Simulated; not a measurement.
# C3H7S radical: one molecule under many settings

Aim: run C3H7S radical under a spread of inputs, and see what each costs and gives.

Program: an electronic-structure code, Gaussian basis. Level of theory: the settings change from run to run. These are calculated values, not measurements.

## 1. The relaxed structure

The geometry comes from an earlier relaxation with PBE0-D4 in a triple-zeta def2 set; it is a stationary point, not always the lowest conformer.

11 atoms, charge 0, spin multiplicity 2.

Atoms are counted from 1 here; the program's logs count them from 0.

Bond lengths: C1–C2 1.521 Å, C1–H5 1.090 Å, C1–H6 1.093 Å, C1–H7 1.094 Å, C2–C3 1.521 Å, C2–S4 1.799 Å, C2–H8 1.101 Å, C3–H9 1.094 Å, C3–H10 1.093 Å, C3–H11 1.090 Å. Angles: C2–C1–H5 111.2°, C2–C1–H6 110.5°, C2–C1–H7 110.3°, H5–C1–H6 108.1°, H5–C1–H7 108.8°, H6–C1–H7 107.8°, C1–C2–C3 112.6°, C1–C2–S4 112.4°, C1–C2–H8 108.6°, C3–C2–S4 112.4°, C3–C2–H8 108.6°, S4–C2–H8 101.5°, C2–C3–H9 110.3°, C2–C3–H10 110.5°, C2–C3–H11 111.2°, H9–C3–H10 107.8°, H9–C3–H11 108.8°, H10–C3–H11 108.1°.

## 2. revPBE0/def2-mTZVPP

Options: D3(BJ) with three-body dispersion, high accuracy.

File in.yaml:

```yaml
crystal:
  periodic: [false, false, false]
  atoms:
    - {symbol: C, position_ang: [-0.466537, 0.974568, -0.703943]}
    - {symbol: C, position_ang: [-0.058035, -0.446592, -0.346120]}
    - {symbol: C, position_ang: [0.641758, -0.530955, 1.002151]}
    - {symbol: S, position_ang: [-1.424554, -1.608685, -0.483687]}
    - {symbol: H, position_ang: [-0.925739, 1.016636, -1.691778]}
    - {symbol: H, position_ang: [-1.186962, 1.360658, 0.021385]}
    - {symbol: H, position_ang: [0.405825, 1.634634, -0.692991]}
    - {symbol: H, position_ang: [0.628292, -0.820581, -1.121956]}
    - {symbol: H, position_ang: [1.516374, 0.126023, 1.017839]}
    - {symbol: H, position_ang: [-0.029777, -0.212693, 1.803354]}
    - {symbol: H, position_ang: [0.964655, -1.549911, 1.216446]}
basis:
  gaussian: {orbitals: def2-mTZVPP}
magnetization: {spin_polarized: true, initial_magnetization: 1}
hamiltonian: {xc: {name: revPBE0}, dispersion: d3bjatm}
accuracy: high
```

Launch:

```
> dft run in.yaml --threads 4 --pin off --events-out ev --progress --plain --max-ram 10444MiB
```

What it wrote:

```text
Functional definition: revPBE0
  name "revPBE0"
  cite "Zhang & Yang, Phys. Rev. Lett. 80, 890 (1998) doi:10.1103/PhysRevLett.80.890"
  cite "Adamo & Barone, J. Chem. Phys. 110, 6158 (1999) doi:10.1063/1.478522"
  cite "Perdew, Burke & Ernzerhof, Phys. Rev. Lett. 77, 3865 (1996) doi:10.1103/PhysRevLett.77.3865"
  parameter a = 0.25
  parameter kappa = 1.245
  parameter beta = 0.06672455060314922
  exchange = (1 - a)*pbe_x(kappa = kappa, mu = beta*pi^2/3) + a*exact_x
  correlation = pbe_c(beta = beta)
2686 factors; integrals over basis functions are off by at most 5.4e-9 eV
mean field evaluation 1: about -14050.6795 eV, gradient 3.9e1 eV
mean field evaluation 2: about -14044.9650 eV, gradient 5.0e1 eV
mean field evaluation 4: about -14057.8751 eV, gradient 2.3e0 eV
mean field evaluation 8: about -14057.8981 eV, gradient 3.4e-2 eV
mean field evaluation 16: about -14057.8981 eV, gradient 4.7e-5 eV
mean field evaluation 32: about -14057.8704 eV, gradient 9.4e-2 eV
mean field -14057.89806750 eV, -516.6182251951 hartree, gradient 2.5e-8 eV, S^2 0.754574; 2 other end points of the search recorded, 0 dependent functions left out
reference -14057.89807056 eV, -516.6182253076 hartree; 21, 20 occupied and 98, 99 virtual orbitals, 2686 factors
Total energy: -14058.40676984 eV, -516.6369196614 hartree
```

Wall time 9 s (4 threads of Arm Neoverse V1, shared host); peak memory 0.67 GiB.

⟨S²⟩ 0.755.

## 3. wB97/6-31G

Options: the search for lower states set to full.

in.yaml, as its differences from that of step 2:

```diff
@@ -15,5 +15,6 @@
 basis:
-  gaussian: {orbitals: def2-mTZVPP}
+  gaussian: {orbitals: 6-31G}
 magnetization: {spin_polarized: true, initial_magnetization: 1}
-hamiltonian: {xc: {name: revPBE0}, dispersion: d3bjatm}
-accuracy: high
+hamiltonian: {xc: {name: wB97}}
+scf: {lower_state_search: full}
+output: {forces: true}
```

Launched as before.

What it wrote, shortened:

```text
Functional definition: wB97
  name "wB97"
  cite "Chai & Head-Gordon, J. Chem. Phys. 128, 084106 (2008) doi:10.1063/1.2834918"
  cite "Becke, J. Chem. Phys. 107, 8554 (1997) doi:10.1063/1.475007"
[...]
  # The coefficients of nought are those of the uniform gas.
[...]
      + integral(e_c_pw_opposite_spin*poly(b97_u_opposite, 1, cos1, cos2, cos3, cos4))
745 factors; integrals over basis functions are off by at most 1.8e-4 eV
333 factors; integrals over basis functions are off by at most 1.3e-5 eV
[...]
mean field -14057.17791250 eV, -516.5917599871 hartree, gradient 1.5e-7 eV, S^2 0.752022; 5 other end points of the search recorded, 0 dependent functions left out
[...]
reference -14057.17790572 eV, -516.5917597379 hartree; 21, 20 occupied and 33, 34 virtual orbitals, 745 factors
Total energy: -14057.17790572 eV, -516.5917597379 hartree
[...]
Atom 1 at    -0.058035    -0.446592    -0.346120 Å, force     0.866191     0.445198    -0.169179 eV/Å
Atom 2 at     0.641758    -0.530955     1.002151 Å, force     0.071408     0.059104     0.141529 eV/Å
Atom 3 at    -1.424554    -1.608685    -0.483687 Å, force    -1.070115    -0.836136    -0.042795 eV/Å
Atom 4 at    -0.925739     1.016636    -1.691778 Å, force    -0.060579     0.015958    -0.137452 eV/Å
Atom 5 at    -1.186962     1.360658     0.021385 Å, force    -0.104285     0.059380     0.098192 eV/Å
Atom 6 at     0.405825     1.634634    -0.692991 Å, force     0.095370     0.058965    -0.007249 eV/Å
Atom 7 at     0.628292    -0.820581    -1.121956 Å, force     0.156266     0.063718    -0.045493 eV/Å
Atom 8 at     1.516374     0.126023     1.017839 Å, force     0.093913     0.061068    -0.009687 eV/Å
Atom 9 at    -0.029777    -0.212693     1.803354 Å, force    -0.091270     0.041805     0.118146 eV/Å
Atom 10 at     0.964655    -1.549911     1.216446 Å, force     0.052097    -0.137086     0.035995 eV/Å
Dipole moment:     0.337206     0.285120     0.032530 e Å
```

Run time: 12 s. Hardware: 4 threads of Arm Neoverse V1, shared host.

Largest force 1.359 eV/Å, dipole 2.13 D, ⟨S²⟩ 0.752.

## 4. r2SCANh/aug-cc-pVDZ

This run has restricted open-shell orbitals, finite nuclei, D3(BJ) dispersion.

in.yaml, as its differences from that of step 3:

```diff
@@ -15,6 +15,5 @@
 basis:
-  gaussian: {orbitals: 6-31G}
-magnetization: {spin_polarized: true, initial_magnetization: 1}
-hamiltonian: {xc: {name: wB97}}
-scf: {lower_state_search: full}
+  gaussian: {orbitals: aug-cc-pVDZ, nuclear_model: gaussian}
+magnetization: {spin_polarized: false, initial_magnetization: 1}
+hamiltonian: {xc: {name: r2SCANh}, dispersion: d3bj}
 output: {forces: true}
```

The command is unchanged.

What it wrote, shortened:

```text
Warning: the engine holds no damping parameters fitted to this dispersion correction and functional, so the run takes those fitted to r2scanh beside the three-body term, which d3bj leaves out (hamiltonian.dispersion, under Limitations)
Functional definition: r2SCANh
  name "r2SCANh"
  cite "Bursch, Neugebauer, Ehlert & Grimme, J. Chem. Phys. 156, 134105 (2022) doi:10.1063/5.0086040"
  cite "Furness, Kaplan, Ning, Perdew & Sun, J. Phys. Chem. Lett. 11, 8208 (2020) doi:10.1021/acs.jpclett.0c02405"
  cite "Furness, Kaplan, Ning, Perdew & Sun, J. Phys. Chem. Lett. 11, 9248 (2020) doi:10.1021/acs.jpclett.0c03077"
  parent r2scan
[...]
1581 factors; integrals over basis functions are off by at most 7.4e-4 eV
[...]
mean field -14057.14373845 eV, -516.5905041136 hartree, gradient 3.3e-6 eV, S^2 0.750000; 5 other end points of the search recorded, 0 dependent functions left out
[...]
reference -14057.14376941 eV, -516.5905052515 hartree; 21, 20 occupied and 138, 139 virtual orbitals, 1581 factors
[...]
Atom 0 at    -0.466537     0.974568    -0.703943 Å, force    -0.005989     0.023468    -0.025368 eV/Å
Atom 1 at    -0.058035    -0.446592    -0.346120 Å, force     0.126681     0.150841     0.051105 eV/Å
Atom 2 at     0.641758    -0.530955     1.002151 Å, force     0.023527    -0.016552     0.019882 eV/Å
Atom 3 at    -1.424554    -1.608685    -0.483687 Å, force    -0.297281    -0.252373    -0.029585 eV/Å
Atom 4 at    -0.925739     1.016636    -1.691778 Å, force    -0.062268     0.003269    -0.144390 eV/Å
Atom 5 at    -1.186962     1.360658     0.021385 Å, force    -0.105897     0.045564     0.113869 eV/Å
Atom 6 at     0.405825     1.634634    -0.692991 Å, force     0.137582     0.088576     0.005472 eV/Å
Atom 7 at     0.628292    -0.820581    -1.121956 Å, force     0.116039    -0.046970    -0.116903 eV/Å
Atom 8 at     1.516374     0.126023     1.017839 Å, force     0.127775     0.101959    -0.009722 eV/Å
Atom 9 at    -0.029777    -0.212693     1.803354 Å, force    -0.108720     0.049487     0.109431 eV/Å
Atom 10 at     0.964655    -1.549911     1.216446 Å, force     0.048551    -0.147270     0.026208 eV/Å
Dipole moment:     0.311946     0.263448     0.029835 e Å
```

Run time: 21 s. Hardware: 4 threads of Arm Neoverse V1, shared host; peak memory 0.67 GiB.

Largest force 0.391 eV/Å, dipole 1.97 D.

## 5. SPW92/cc-pVTZ

Set apart from the defaults: multiplicity 4.

in.yaml, as its differences from that of step 4:

```diff
@@ -15,5 +15,4 @@
 basis:
-  gaussian: {orbitals: aug-cc-pVDZ, nuclear_model: gaussian}
-magnetization: {spin_polarized: false, initial_magnetization: 1}
-hamiltonian: {xc: {name: r2SCANh}, dispersion: d3bj}
-output: {forces: true}
+  gaussian: {orbitals: cc-pVTZ}
+magnetization: {spin_polarized: true, initial_magnetization: 3}
+hamiltonian: {xc: {name: SPW92}}
```

Same command.

What it wrote:

```text
Functional definition: SPW92
  name "SPW92"
  cite "Dirac, Proc. Camb. Phil. Soc. 26, 376 (1930) doi:10.1017/S0305004100016108"
  cite "Slater, Phys. Rev. 81, 385 (1951) doi:10.1103/PhysRev.81.385"
  cite "Perdew & Wang, Phys. Rev. B 45, 13244 (1992) doi:10.1103/PhysRevB.45.13244"
  exchange = slater_x
  correlation = pw_c
1180 factors; their error is unknown
mean field evaluation 1: about -13968.7262 eV, gradient 6.3e1 eV
mean field evaluation 2: about -13870.3017 eV, gradient 1.4e2 eV
mean field evaluation 4: about -13982.1206 eV, gradient 2.8e1 eV
mean field evaluation 8: about -13987.5989 eV, gradient 3.0e-1 eV
mean field evaluation 16: about -13987.5659 eV, gradient 3.6e-3 eV
mean field evaluation 32: about -13987.3361 eV, gradient 5.6e0 eV
mean field -13987.56590092 eV, -514.0335657462 hartree, gradient 8.4e-5 eV, S^2 3.751469; 4 other end points of the search recorded, 0 dependent functions left out
reference -13987.56593729 eV, -514.0335670826 hartree; 22, 19 occupied and 200, 203 virtual orbitals, 1180 factors
Total energy: -13987.56593729 eV, -514.0335670826 hartree
```

Run time: 2.8 s. Hardware: 4 threads of Arm Neoverse V1, shared host.

⟨S²⟩ 3.751.

## 6. PBE0/def2-mTZVP

This run has atoms shaken by 0.08 Å, D4 dispersion, relativity set to scalar, the search for lower states set to full.

File in.yaml:

```yaml
crystal:
  periodic: [false, false, false]
  atoms:
    - {symbol: C, position_ang: [-0.421906, 0.957792, -0.722482]}
    - {symbol: C, position_ang: [-0.085952, -0.546595, -0.481871]}
    - {symbol: C, position_ang: [0.673077, -0.537710, 0.916676]}
    - {symbol: S, position_ang: [-1.422029, -1.711510, -0.549933]}
    - {symbol: H, position_ang: [-0.906025, 1.023827, -1.878529]}
    - {symbol: H, position_ang: [-1.073277, 1.407817, 0.015499]}
    - {symbol: H, position_ang: [0.367300, 1.662111, -0.768721]}
    - {symbol: H, position_ang: [0.753464, -0.808645, -1.164210]}
    - {symbol: H, position_ang: [1.465896, 0.137374, 1.073641]}
    - {symbol: H, position_ang: [-0.079960, -0.112660, 1.848176]}
    - {symbol: H, position_ang: [0.902387, -1.373338, 1.314563]}
basis:
  gaussian: {orbitals: def2-mTZVP}
magnetization: {spin_polarized: true, initial_magnetization: 1}
hamiltonian: {xc: {name: PBE0}, dispersion: d4, pseudopotentials: {relativity: scalar}}
scf: {lower_state_search: full}
output: {forces: true}
```

The command is unchanged.

What it wrote, shortened:

```text
Functional definition: PBE0
  name "PBE0"
  cite "Adamo & Barone, J. Chem. Phys. 110, 6158 (1999) doi:10.1063/1.478522"
  cite "Perdew, Burke & Ernzerhof, Phys. Rev. Lett. 77, 3865 (1996) doi:10.1103/PhysRevLett.77.3865"
  parent pbe
[...]
974 factors; integrals over basis functions are off by at most 1.1e-3 eV
[...]
mean field -14078.59464679 eV, -517.3788104554 hartree, gradient 5.9e-8 eV, S^2 0.753665; 5 other end points of the search recorded, 0 dependent functions left out
[...]
reference -14078.59467741 eV, -517.3788115806 hartree; 21, 20 occupied and 79, 80 virtual orbitals, 974 factors
Total energy: -14078.76790453 eV, -517.3851775598 hartree
Relativity: scalar
Atom 0 at    -0.421906     0.957792    -0.722482 Å, force    -2.346346    -1.159750    -3.948174 eV/Å
Atom 1 at    -0.085952    -0.546595    -0.481871 Å, force     2.622915     2.450095     1.736666 eV/Å
Atom 2 at     0.673077    -0.537710     0.916676 Å, force    -5.768298     5.672666     0.497719 eV/Å
Atom 3 at    -1.422029    -1.711510    -0.549933 Å, force     0.074712     0.015066     0.018400 eV/Å
Atom 4 at    -0.906025     1.023827    -1.878529 Å, force     0.847111     0.074228     3.250444 eV/Å
Atom 5 at    -1.073277     1.407817     0.015499 Å, force    -0.742267    -0.421089     0.048057 eV/Å
Atom 6 at     0.367300     1.662111    -0.768721 Å, force     1.632386     0.104938    -0.036458 eV/Å
Atom 7 at     0.753464    -0.808645    -1.164210 Å, force    -0.813409    -0.273431    -0.097641 eV/Å
Atom 8 at     1.465896     0.137374     1.073641 Å, force     1.207833     0.961853    -0.865812 eV/Å
Atom 9 at    -0.079960    -0.112660     1.848176 Å, force     1.436655    -0.965533    -2.693309 eV/Å
Atom 10 at     0.902387    -1.373338     1.314563 Å, force     1.848708    -6.459042     2.090107 eV/Å
Dipole moment:     0.324205     0.206967     0.061084 e Å
```

Wall time 7 s (4 threads of Arm Neoverse V1, shared host).

Largest force 8.106 eV/Å, dipole 1.87 D, ⟨S²⟩ 0.754.

[end of part 1 of 2]
